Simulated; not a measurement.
# CH2 (triplet): the correlation ladder, 6-31G*

Aim: climb from Hartree-Fock through coupled cluster and multireference methods for CH2 (triplet) at one geometry and basis, and see what each rung misses.

Program: an electronic-structure code, Gaussian basis. Level of theory: 6-31G*, core rule «outside noble gas», up to 1 orbitals frozen. These are calculated values, not measurements.

To be run: UHF; CCSD(T) on ROHF; CCSD(T) on UHF; BCCD(T) on ROHF; CISD; CCSDT(Q) on ROHF; CCSDT(Q) on UHF; CISDTQ; CCSDTQ on ROHF; CCSDTQ on UHF; CASSCF and MRCISD+Q, 6 electrons in 6 orbitals; CASSCF and NEVPT4(SD), 6 electrons in 6 orbitals; CASSCF and NEVPT2, 6 electrons in 6 orbitals; Full CI.

40 further runs of the same task are left out: 40 set aside as unsound or not needed.

### Step 1. The geometry

The geometry is an MP2(full)/6-31G* stationary point (not a proven minimum).

3 atoms, charge 0, spin multiplicity 3.

Atoms are counted from 1 here; the program's logs count them from 0.

Bond lengths: C1–H2 1.077 Å, C1–H3 1.077 Å. Angles: H2–C1–H3 131.6°.

In the tables R marks a restricted open-shell determinant and U an unrestricted one; 'valence' is the active space of 6 electrons in 6 orbitals; energies count from the table's Hartree-Fock row.

### Step 2. UHF

in.yaml reads:

```yaml
crystal:
  periodic: [false, false, false]
  atoms:
    - {symbol: C, position_ang: [0.000000, 0.000000, 0.063455]}
    - {symbol: H, position_ang: [0.000000, 0.982622, -0.378068]}
    - {symbol: H, position_ang: [0.000000, -0.982622, -0.378068]}
basis:
  gaussian: {orbitals: "6-31G*"}
magnetization: {spin_polarized: true, initial_magnetization: 2}
hamiltonian: {xc: hf}
output: {orbitals: {seedname: orbitals}}
```

Started as:

```sh
> dft run in.yaml --threads 1 --pin off --events-out ev --progress --plain --max-ram 4160MiB --backend cpu
```

Log:

```text
Functional definition: HF
  name "HF"
  cite "Fock, Z. Phys. 61, 126 (1930) doi:10.1007/BF01340294"
  parent pbe
  exchange = exact_x
  correlation = 0
208 factors; integrals over basis functions are off by at most 7.6e-4 eV
mean field evaluation 1: about -1058.4754 eV, gradient 8.6e0 eV
mean field evaluation 2: about -1058.4768 eV, gradient 8.6e0 eV
mean field evaluation 4: about -1059.0915 eV, gradient 9.4e-1 eV
mean field evaluation 8: about -1059.1059 eV, gradient 2.3e-4 eV
mean field -1059.10590461 eV, -38.9214241065 hartree, gradient 2.0e-5 eV, S^2 2.015401; 0 other end points of the search recorded, 0 dependent functions left out
reference -1059.10590461 eV, -38.9214241065 hartree; 5, 3 occupied and 14, 16 virtual orbitals, 208 factors
Total energy: -1059.10590461 eV, -38.9214241065 hartree
```

Run time: 0.09 s. Hardware: 1 thread of AMD EPYC 7R13, shared host.

From the report: ⟨S²⟩ of the determinant 2.015 (pure triplet: 2.00).

### Step 3. CCSD(T) on ROHF

Edit in.yaml of step 2 so:

```diff
@@ -8,4 +8,3 @@
   gaussian: {orbitals: "6-31G*"}
-magnetization: {spin_polarized: true, initial_magnetization: 2}
-hamiltonian: {xc: hf}
-output: {orbitals: {seedname: orbitals}}
+magnetization: {spin_polarized: false, initial_magnetization: 2}
+correlation: {method: ccsd_t, electrons: outside_noble_gas}
```

The command is unchanged.

Log (excerpt; [...] marks lines left out):

```text
Functional definition: HF
  name "HF"
  cite "Fock, Z. Phys. 61, 126 (1930) doi:10.1007/BF01340294"
  parent pbe
[...]
208 factors; integrals over basis functions are off by at most 7.6e-4 eV
[...]
mean field -1058.96691233 eV, -38.9163162346 hartree, gradient 5.4e-6 eV, S^2 2.000000; 0 other end points of the search recorded, 0 dependent functions left out
1 core orbitals not correlated: weight in the atoms' cores, before any rotation towards them, 1.000 or more for the frozen orbitals, at most 0.000 for the correlated occupied ones
reference -1058.96691233 eV, -38.9163162346 hartree; 4, 2 occupied and 14, 16 virtual orbitals, 208 factors
second order -2.27560474 eV of doubles, -0.07422136 eV of singles
cycle   1  -2.71929669 eV  change   -3.7e-1 eV  update   3.8e-2
[...]
cycle   9  -2.85268649 eV  change   -1.9e-6 eV  update   2.7e-6
perturbative correction -0.03968624 eV, -0.0014584424 hartree
Total energy: -1061.85928506 eV, -39.0226089721 hartree
```

Run time: 0.27 s. Hardware: 1 thread of AMD EPYC 7R13, shared host.

From the report: correlation -2.8924 eV; T1 0.020; largest double amplitude 0.04.

### Step 4. CCSD(T) on UHF

Edit in.yaml of step 3 so:

```diff
@@ -8,3 +8,3 @@
   gaussian: {orbitals: "6-31G*"}
-magnetization: {spin_polarized: false, initial_magnetization: 2}
+magnetization: {spin_polarized: true, initial_magnetization: 2}
 correlation: {method: ccsd_t, electrons: outside_noble_gas}
```

Same command.

Log (excerpt; [...] marks lines left out):

```text
Functional definition: HF
  name "HF"
  cite "Fock, Z. Phys. 61, 126 (1930) doi:10.1007/BF01340294"
  parent pbe
[...]
208 factors; integrals over basis functions are off by at most 7.6e-4 eV
[...]
mean field -1059.10590461 eV, -38.9214241065 hartree, gradient 1.7e-6 eV, S^2 2.015401; 0 other end points of the search recorded, 0 dependent functions left out
1 core orbitals not correlated: weight in the atoms' cores, before any rotation towards them, 1.000 or more for the frozen orbitals, at most 0.000 for the correlated occupied ones
reference -1059.10590461 eV, -38.9214241065 hartree; 4, 2 occupied and 14, 16 virtual orbitals, 208 factors
second order -2.23029076 eV of doubles, -0.00000000 eV of singles
cycle   1  -2.58235993 eV  change   -3.5e-1 eV  update   3.6e-2
[...]
cycle   9  -2.71575960 eV  change   -2.0e-6 eV  update   2.6e-6
perturbative correction -0.03880877 eV, -0.0014261959 hartree
Total energy: -1061.86047297 eV, -39.0226526268 hartree
```

It took 0.27 s on 1 thread of AMD EPYC 7R13, shared host.

From the report: ⟨S²⟩ of the determinant 2.015 (pure triplet: 2.00); correlation -2.7546 eV; T1 0.009; largest double amplitude 0.04.

### Step 5. BCCD(T) on ROHF

Edit in.yaml of step 4 so:

```diff
@@ -8,3 +8,3 @@
   gaussian: {orbitals: "6-31G*"}
-magnetization: {spin_polarized: true, initial_magnetization: 2}
-correlation: {method: ccsd_t, electrons: outside_noble_gas}
+magnetization: {spin_polarized: false, initial_magnetization: 2}
+correlation: {method: bccd_t, electrons: outside_noble_gas}
```

The command is unchanged.

Log (excerpt; [...] marks lines left out):

```text
Functional definition: HF
  name "HF"
  cite "Fock, Z. Phys. 61, 126 (1930) doi:10.1007/BF01340294"
  parent pbe
[...]
208 factors; integrals over basis functions are off by at most 7.6e-4 eV
[...]
mean field -1058.96691233 eV, -38.9163162346 hartree, gradient 5.4e-6 eV, S^2 2.000000; 0 other end points of the search recorded, 0 dependent functions left out
1 core orbitals not correlated: weight in the atoms' cores, before any rotation towards them, 1.000 or more for the frozen orbitals, at most 0.000 for the correlated occupied ones
reference -1058.96691233 eV, -38.9163162346 hartree; 4, 2 occupied and 14, 16 virtual orbitals, 208 factors
second order -2.27560474 eV of doubles, -0.07422136 eV of singles
cycle   1  -2.73270217 eV  change   -3.8e-1 eV  update   3.9e-2
[...]
cycle   9  -2.85158435 eV  change   -6.6e-6 eV  update   3.4e-6
perturbative correction -0.04065902 eV, -0.0014941915 hartree
Total energy: -1061.85915570 eV, -39.0226042182 hartree
```

Run time: 0.37 s. Hardware: 1 thread of AMD EPYC 7R13, shared host.

From the report: correlation -2.8922 eV; largest double amplitude 0.04.

### Step 6. CISD

Edit in.yaml of step 5 so:

```diff
@@ -9,2 +9,2 @@
 magnetization: {spin_polarized: false, initial_magnetization: 2}
-correlation: {method: bccd_t, electrons: outside_noble_gas}
+correlation: {active_space: {ras: {orbitals: [2, 2, 14], electrons: 6, max_holes: 2, max_particles: 2}, fixed_orbitals: true}}
```

Same command.

Log:

```text
Functional definition: HF
  name "HF"
  cite "Fock, Z. Phys. 61, 126 (1930) doi:10.1007/BF01340294"
  parent pbe
  exchange = exact_x
  correlation = 0
208 factors; integrals over basis functions are off by at most 7.6e-4 eV
mean field evaluation 1: about -1058.3662 eV, gradient 9.9e0 eV
mean field evaluation 2: about -1058.3666 eV, gradient 9.9e0 eV
mean field evaluation 4: about -1058.9635 eV, gradient 5.0e-1 eV
mean field evaluation 8: about -1058.9669 eV, gradient 5.8e-4 eV
mean field -1058.96691233 eV, -38.9163162346 hartree, gradient 5.4e-6 eV, S^2 2.000000; 0 other end points of the search recorded, 0 dependent functions left out
reference -1058.96691233 eV, -38.9163162346 hartree; 5, 3 occupied and 14, 16 virtual orbitals, 208 factors
state -1061.76531529 eV, -39.0191556465 hartree
Total energy: -1061.76531529 eV, -39.0191556465 hartree
```

Wall time 0.39 s (1 thread of AMD EPYC 7R13, shared host).

From the report: 2,092 determinants.

### Step 7. CCSDT(Q) on ROHF

Edit in.yaml of step 6 so:

```diff
@@ -9,2 +9,2 @@
 magnetization: {spin_polarized: false, initial_magnetization: 2}
-correlation: {active_space: {ras: {orbitals: [2, 2, 14], electrons: 6, max_holes: 2, max_particles: 2}, fixed_orbitals: true}}
+correlation: {method: ccsdt_q, electrons: outside_noble_gas}
```

Launched as before.

Log (excerpt; [...] marks lines left out):

```text
Functional definition: HF
  name "HF"
  cite "Fock, Z. Phys. 61, 126 (1930) doi:10.1007/BF01340294"
  parent pbe
[...]
334 factors; integrals over basis functions are off by at most 3.5e-8 eV
[...]
mean field -1058.96690559 eV, -38.9163159867 hartree, gradient 5.4e-6 eV, S^2 2.000000; 0 other end points of the search recorded, 0 dependent functions left out
1 core orbitals not correlated: weight in the atoms' cores, before any rotation towards them, 1.000 or more for the frozen orbitals, at most 0.000 for the correlated occupied ones
reference -1058.96690559 eV, -38.9163159867 hartree; 4, 2 occupied and 14, 16 virtual orbitals, 334 factors
second order -2.27562600 eV of doubles, -0.07422123 eV of singles
cycle   1  -2.71930315 eV  change   -3.7e-1 eV  update   4.1e-2
[...]
cycle  12  -2.90090348 eV  change   -1.1e-7 eV  update   1.9e-7
perturbative correction -0.00133644 eV, -0.0000491132 hartree
Total energy: -1061.86914550 eV, -39.0229713365 hartree
```

Run time: 1.8 s. Hardware: 1 thread of AMD EPYC 7R13, shared host.

From the report: correlation -2.9022 eV; T1 0.020; largest double amplitude 0.04.

### Step 8. CCSDT(Q) on UHF

Edit in.yaml of step 7 so:

```diff
@@ -8,3 +8,3 @@
   gaussian: {orbitals: "6-31G*"}
-magnetization: {spin_polarized: false, initial_magnetization: 2}
+magnetization: {spin_polarized: true, initial_magnetization: 2}
 correlation: {method: ccsdt_q, electrons: outside_noble_gas}
```

The command is unchanged.

Log (excerpt; [...] marks lines left out):

```text
Functional definition: HF
  name "HF"
  cite "Fock, Z. Phys. 61, 126 (1930) doi:10.1007/BF01340294"
  parent pbe
[...]
334 factors; integrals over basis functions are off by at most 3.5e-8 eV
[...]
mean field -1059.10589751 eV, -38.9214238458 hartree, gradient 1.7e-6 eV, S^2 2.015401; 0 other end points of the search recorded, 0 dependent functions left out
1 core orbitals not correlated: weight in the atoms' cores, before any rotation towards them, 1.000 or more for the frozen orbitals, at most 0.000 for the correlated occupied ones
reference -1059.10589751 eV, -38.9214238458 hartree; 4, 2 occupied and 14, 16 virtual orbitals, 334 factors
second order -2.23031153 eV of doubles, -0.00000000 eV of singles
cycle   1  -2.58236645 eV  change   -3.5e-1 eV  update   3.9e-2
[...]
cycle  12  -2.76317564 eV  change   -5.9e-8 eV  update   2.2e-7
perturbative correction -0.00131852 eV, -0.0000484548 hartree
Total energy: -1061.87039167 eV, -39.0230171323 hartree
```

It took 1.6 s on 1 thread of AMD EPYC 7R13, shared host.

From the report: ⟨S²⟩ of the determinant 2.015 (pure triplet: 2.00); correlation -2.7645 eV; T1 0.009; largest double amplitude 0.04.

### Step 9. CISDTQ

Edit in.yaml of step 8 so:

```diff
@@ -8,3 +8,3 @@
   gaussian: {orbitals: "6-31G*"}
-magnetization: {spin_polarized: true, initial_magnetization: 2}
-correlation: {method: ccsdt_q, electrons: outside_noble_gas}
+magnetization: {spin_polarized: false, initial_magnetization: 2}
+correlation: {active_space: {ras: {orbitals: [2, 2, 14], electrons: 6, max_holes: 4, max_particles: 4}, fixed_orbitals: true}}
```

The command is unchanged.

Log:

```text
Functional definition: HF
  name "HF"
  cite "Fock, Z. Phys. 61, 126 (1930) doi:10.1007/BF01340294"
  parent pbe
  exchange = exact_x
  correlation = 0
208 factors; integrals over basis functions are off by at most 7.6e-4 eV
mean field evaluation 1: about -1058.3662 eV, gradient 9.9e0 eV
mean field evaluation 2: about -1058.3666 eV, gradient 9.9e0 eV
mean field evaluation 4: about -1058.9635 eV, gradient 5.0e-1 eV
mean field evaluation 8: about -1058.9669 eV, gradient 5.8e-4 eV
mean field -1058.96691233 eV, -38.9163162346 hartree, gradient 5.4e-6 eV, S^2 2.000000; 0 other end points of the search recorded, 0 dependent functions left out
reference -1058.96691233 eV, -38.9163162346 hartree; 5, 3 occupied and 14, 16 virtual orbitals, 208 factors
state -1061.86815892 eV, -39.0229350801 hartree
Total energy: -1061.86815892 eV, -39.0229350801 hartree
```

It took 0.67 s on 1 thread of AMD EPYC 7R13, shared host.

From the report: 66,536 determinants.

(Part 1 of 2 ends here.)
